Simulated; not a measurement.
## Spinel ZnGa2O4

The numbers are results of LDA (PAW), not measurements.

Run with plane-wave cutoff 520 eV, 8×8×8 k mesh, Fermi–Dirac smearing 0.01 eV, scalar-relativistic PAW data made under PBE.

Cell: relaxed at this level.

* **equilibrium volume per atom**: 10.02 Å³/atom
* **bulk modulus**: 205 GPa
* **lattice constant a**: 8.247 Å
* **band gap**: 2.76 eV (indirect)
* **smallest direct gap on the k points sampled**: 2.97 eV
* **pressure derivative B′ of the bulk modulus**: 4.5

Measured, for comparison: equilibrium volume per atom 10.34 Å³/atom, lattice constant a 8.336 Å (temperature not stated, no zero-point or thermal correction; as tabulated in Errandonea et al. (2009), arXiv:1005.0264). Computed (rounded) less measured: equilibrium volume per atom -3.1 %, lattice constant a -1.1 %. A static lattice is as a rule a little smaller and stiffer than an uncorrected measurement, which narrows the difference in the lattice constant a and would widen misses of the other sign.

Note: the bulk modulus comes from volumes at which shape and atoms were relaxed.

Spin–orbit coupling is not included.
